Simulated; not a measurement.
# BCl2+ (triplet): one geometry, many settings, part 2 of 2

Gaussian basis; the settings change from run to run.

### 9 BCCD/cc-pVDZ

in.yaml reads:

```yaml
crystal:
  periodic: [false, false, false]
  atoms:
    - {symbol: B, position_ang: [0.000000, -1.130054, 0.000000]}
    - {symbol: Cl, position_ang: [0.000000, 0.172299, -1.295539]}
    - {symbol: Cl, position_ang: [0.000000, 0.172299, 1.295539]}
basis:
  gaussian: {orbitals: cc-pVDZ}
total_charge: 1
magnetization: {spin_polarized: false, initial_magnetization: 2}
hamiltonian: {xc: {name: PBE0}}
correlation: {method: bccd, electrons: valence}
```

Launch:

```sh
$ dft run in.yaml --threads 1 --pin off --events-out ev --progress --plain --max-ram 2393MiB
```

Standard output:

```text
Functional definition: PBE0
  name "PBE0"
  cite "Adamo & Barone, J. Chem. Phys. 110, 6158 (1999) doi:10.1063/1.478522"
  cite "Perdew, Burke & Ernzerhof, Phys. Rev. Lett. 77, 3865 (1996) doi:10.1103/PhysRevLett.77.3865"
  parent pbe
  parameter a = 0.25
  parameter kappa = 0.804
  parameter beta = 0.06672455060314922
  exchange = (1 - a)*pbe_x(kappa = kappa, mu = beta*pi^2/3) + a*exact_x
  correlation = pbe_c(beta = beta)
523 factors; integrals over basis functions are off by at most 1.1e-3 eV
mean field evaluation 1: about -25699.7082 eV, gradient 1.7e1 eV
mean field evaluation 2: about -25699.8254 eV, gradient 1.7e1 eV
mean field evaluation 4: about -25700.7353 eV, gradient 3.9e0 eV
mean field evaluation 8: about -25700.7913 eV, gradient 1.8e-1 eV
mean field evaluation 16: about -25700.7914 eV, gradient 4.2e-5 eV
mean field -25700.79141260 eV, -944.4866637910 hartree, gradient 1.4e-6 eV, S^2 2.000000; 2 other end points of the search recorded, 0 dependent functions left out
mean field evaluation 32: about -25668.1620 eV, gradient 7.4e-1 eV
11 core orbitals not correlated: weight in the atoms' cores, before any rotation towards them, 1.000 or more for the frozen orbitals, at most 0.000 for the correlated occupied ones
reference -25667.58326233 eV, -943.2662867778 hartree; 9, 7 occupied and 30, 32 virtual orbitals, 523 factors
second order -9.15523353 eV of doubles, -0.36357394 eV of singles
cycle   1  -9.63976518 eV  change   -6.3e-1 eV  update   7.5e-2
cycle   2  -9.85911130 eV  change   -2.2e-1 eV  update   2.3e-2
cycle   3  -9.93160524 eV  change   -7.2e-2 eV  update   1.2e-2
cycle   4  -9.93102048 eV  change    5.8e-4 eV  update   4.0e-3
cycle   5  -9.93034676 eV  change    6.7e-4 eV  update   1.7e-3
cycle   6  -9.93000034 eV  change    3.5e-4 eV  update   6.4e-4
cycle   7  -9.93011766 eV  change   -1.2e-4 eV  update   2.5e-4
cycle   8  -9.93015421 eV  change   -3.7e-5 eV  update   9.6e-5
cycle   9  -9.93014983 eV  change    4.4e-6 eV  update   4.2e-5
cycle  10  -9.93016077 eV  change   -1.1e-5 eV  update   1.6e-5
WARN: these amplitudes may be one of several solutions (largest doubles amplitude 0.06, level shift 1.76 eV)
Total energy: -25677.51342310 eV, -943.6312134551 hartree
```

It took 2.9 s on 1 thread of Arm Neoverse V2, shared host.

From the report: correlation -9.9302 eV; largest double amplitude 0.06. The report flags that the cluster equations may have other roots.

### 10 MRCISD+Q(relaxed)(8,6)/6-31G

Edit in.yaml of step 9 so:

```diff
@@ -7,6 +7,5 @@
 basis:
-  gaussian: {orbitals: cc-pVDZ}
+  gaussian: {orbitals: 6-31G}
 total_charge: 1
 magnetization: {spin_polarized: false, initial_magnetization: 2}
-hamiltonian: {xc: {name: PBE0}}
-correlation: {method: bccd, electrons: valence}
+correlation: {method: fic_mrcisd_q_relaxed, electrons: valence, active_space: {window: {electrons: 8, orbitals: 6}, states: [{multiplicity: 3, weights: [1, 1]}]}}
```

The command is unchanged.

Standard output:

```text
Functional definition: HF
  name "HF"
  cite "Fock, Z. Phys. 61, 126 (1930) doi:10.1007/BF01340294"
  parent pbe
  exchange = exact_x
  correlation = 0
724 factors; integrals over basis functions are off by at most 5.3e-8 eV
mean field evaluation 1: about -25662.4270 eV, gradient 1.7e1 eV
mean field evaluation 2: about -25662.5482 eV, gradient 1.7e1 eV
mean field evaluation 4: about -25664.4116 eV, gradient 1.8e0 eV
mean field evaluation 8: about -25664.4757 eV, gradient 8.9e-2 eV
mean field evaluation 16: about -25664.4761 eV, gradient 6.5e-1 eV
mean field evaluation 32: about -25664.4839 eV, gradient 9.6e-3 eV
mean field evaluation 64: about -25663.5613 eV, gradient 6.3e-1 eV
mean field -25664.48395218 eV, -943.1523892306 hartree, gradient 2.6e-6 eV, S^2 2.000000; 7 other end points of the search recorded, 0 dependent functions left out
reference -25664.47580546 eV, -943.1520898443 hartree; 20, 18 occupied and 15, 17 virtual orbitals, 724 factors
state -25665.02461747 eV, -943.1722583137 hartree
state -25663.88272160 eV, -943.1302944141 hartree
contracted CI cycle   1: correlation 0.00000000 eV, 0.0000000000 hartree, residual 1.28e1 eV
contracted CI cycle   2: correlation -2.96273475 eV, -0.1088784939 hartree, residual 2.84e0 eV
contracted CI cycle   3: correlation -3.22038323 eV, -0.1183469008 hartree, residual 1.46e0 eV
contracted CI cycle   4: correlation -3.27449029 eV, -0.1203352985 hartree, residual 7.07e-1 eV
contracted CI cycle   5: correlation -3.28908492 eV, -0.1208716415 hartree, residual 2.99e-1 eV
contracted CI cycle   6: correlation -3.29170376 eV, -0.1209678820 hartree, residual 1.11e-1 eV
contracted CI cycle   7: correlation -3.29206873 eV, -0.1209812943 hartree, residual 4.76e-2 eV
contracted CI cycle   8: correlation -3.29213561 eV, -0.1209837522 hartree, residual 2.12e-2 eV
contracted CI cycle   9: correlation -3.29214779 eV, -0.1209841998 hartree, residual 9.74e-3 eV
contracted CI cycle  10: correlation -3.29215034 eV, -0.1209842935 hartree, residual 4.08e-3 eV
contracted CI cycle  11: correlation -3.29215078 eV, -0.1209843096 hartree, residual 1.66e-3 eV
state -25665.02461747 eV, -943.1722583137 hartree; corrected -25668.61831495 eV, -943.3043242599 hartree
contracted CI cycle   1: correlation 0.00000000 eV, 0.0000000000 hartree, residual 1.24e1 eV
contracted CI cycle   2: correlation -2.79939241 eV, -0.1028757735 hartree, residual 2.83e0 eV
contracted CI cycle   3: correlation -3.06049449 eV, -0.1124710981 hartree, residual 1.40e0 eV
contracted CI cycle   4: correlation -3.12684396 eV, -0.1149093961 hartree, residual 9.21e-1 eV
contracted CI cycle   5: correlation -3.15171043 eV, -0.1158232220 hartree, residual 5.30e-1 eV
contracted CI cycle   6: correlation -3.16054338 eV, -0.1161478268 hartree, residual 2.62e-1 eV
contracted CI cycle   7: correlation -3.16273149 eV, -0.1162282384 hartree, residual 1.35e-1 eV
contracted CI cycle   8: correlation -3.16333519 eV, -0.1162504241 hartree, residual 6.83e-2 eV
contracted CI cycle   9: correlation -3.16346378 eV, -0.1162551495 hartree, residual 3.36e-2 eV
contracted CI cycle  10: correlation -3.16349014 eV, -0.1162561182 hartree, residual 1.37e-2 eV
contracted CI cycle  11: correlation -3.16349499 eV, -0.1162562965 hartree, residual 5.24e-3 eV
contracted CI cycle  12: correlation -3.16349571 eV, -0.1162563229 hartree, residual 1.87e-3 eV
contracted CI cycle  13: correlation -3.16349579 eV, -0.1162563261 hartree, residual 7.20e-4 eV
state -25663.88272160 eV, -943.1302944141 hartree; corrected -25667.47372039 eV, -943.2622611858 hartree
state -25664.90952743 eV, -943.1680288326 hartree
state -25663.84305861 eV, -943.1288368264 hartree
contracted CI cycle   1: correlation -0.00000000 eV, -0.0000000000 hartree, residual 1.34e1 eV
contracted CI cycle   2: correlation -3.29581907 eV, -0.1211191170 hartree, residual 2.63e0 eV
contracted CI cycle   3: correlation -3.46863581 eV, -0.1274700148 hartree, residual 1.01e0 eV
contracted CI cycle   4: correlation -3.49021113 eV, -0.1282628932 hartree, residual 4.16e-1 eV
contracted CI cycle   5: correlation -3.49437683 eV, -0.1284159798 hartree, residual 1.63e-1 eV
contracted CI cycle   6: correlation -3.49511357 eV, -0.1284430546 hartree, residual 6.78e-2 eV
contracted CI cycle   7: correlation -3.49525206 eV, -0.1284481440 hartree, residual 2.62e-2 eV
contracted CI cycle   8: correlation -3.49527127 eV, -0.1284488499 hartree, residual 1.15e-2 eV
contracted CI cycle   9: correlation -3.49527455 eV, -0.1284489705 hartree, residual 4.71e-3 eV
contracted CI cycle  10: correlation -3.49527528 eV, -0.1284489974 hartree, residual 1.99e-3 eV
contracted CI cycle  11: correlation -3.49527539 eV, -0.1284490015 hartree, residual 8.62e-4 eV
state -25664.90952743 eV, -943.1680288326 hartree; corrected -25668.69836532 eV, -943.3072660568 hartree
contracted CI cycle   1: correlation 0.00000000 eV, 0.0000000000 hartree, residual 1.33e1 eV
contracted CI cycle   2: correlation -3.21698988 eV, -0.1182221977 hartree, residual 2.64e0 eV
contracted CI cycle   3: correlation -3.39823566 eV, -0.1248828570 hartree, residual 9.75e-1 eV
contracted CI cycle   4: correlation -3.42043732 eV, -0.1256987530 hartree, residual 3.89e-1 eV
contracted CI cycle   5: correlation -3.42465787 eV, -0.1258538554 hartree, residual 1.68e-1 eV
contracted CI cycle   6: correlation -3.42545099 eV, -0.1258830021 hartree, residual 7.75e-2 eV
contracted CI cycle   7: correlation -3.42561765 eV, -0.1258891267 hartree, residual 2.97e-2 eV
contracted CI cycle   8: correlation -3.42564172 eV, -0.1258900113 hartree, residual 9.90e-3 eV
contracted CI cycle   9: correlation -3.42564418 eV, -0.1258901017 hartree, residual 3.59e-3 eV
contracted CI cycle  10: correlation -3.42564456 eV, -0.1258901155 hartree, residual 1.29e-3 eV
state -25663.84305861 eV, -943.1288368264 hartree; corrected -25667.55843913 eV, -943.2653745420 hartree
state -25664.90952743 eV, -943.1680288326 hartree; corrected -25668.69836532 eV, -943.3072660568 hartree
state -25663.84305861 eV, -943.1288368264 hartree; corrected -25667.55843913 eV, -943.2653745420 hartree
WARN: the results are in doubt because another end's mean lies 0.077 eV lower, and its corrected mean 0.082 eV higher
Total energy: -25668.12840222 eV, -943.2863202994 hartree
In doubt: another end's mean lies 0.077 eV lower, and its corrected mean 0.082 eV higher
```

Wall time 5.5 s (1 thread of Arm Neoverse V2, shared host).

From the report: 56 determinants; active occupations (of the averaged states) 1.98, 1.96, 1.51, 1.48, 1.00, 0.05. The program marks this result as in doubt; its last lines say why.

### 11 The runs in one table

 † marks a result that the program doubts.

| level | correlated | functions | energy (eV) | time |
| --- | --- | --- | --- | --- |
| NEVPT2(4,5)/STO-3G (excited root 1 of an average) † | all | 23 | -25391.9554 | 0.9 s |
| BCCD on ROHF/cc-pVDZ † | valence | 50 | -25677.5942 | 0.72 s |
| HF (ROHF)/6-31G* |  | 53 | -25666.4931 | 1.9 s |
| CCSD on UHF/cc-pVDZ † | outside noble gas | 50 | -25677.6257 | 3.3 s |
| HF (UHF)/cc-pVDZ |  | 50 | -25668.1776 | 1.8 s |
| CCSDT(Q)/B on UHF/6-31G † | outside noble gas | 35 | -25668.7450 | 10 s |
| CASSCF(4,6)/6-31G (beside a point charge, relativity set) |  | 35 | -25735.2280 | 1.2 s |
| BCCD/cc-pVDZ (on PBE0 orbitals) † | valence | 50 | -25677.5134 | 2.9 s |
| MRCISD+Q(relaxed)(8,6)/6-31G (mean of several states) † | valence | 35 | -25668.1284 | 5.5 s |

### 12 What came out

The summary covers parts 1 to 2.

| quantity | value |
| --- | --- |
| runs | 9 |
| quickest | BCCD on ROHF/cc-pVDZ †, 0.72 s |
| slowest | CCSDT(Q)/B on UHF/6-31G †, 10 s |

**Reading.** Total energies in different bases, with other cores or another treatment of relativity can't be set against each other. CCSDT(Q)/B on UHF/6-31G † took 14 times as long as BCCD on ROHF/cc-pVDZ †; the jobs differ in more than the method.
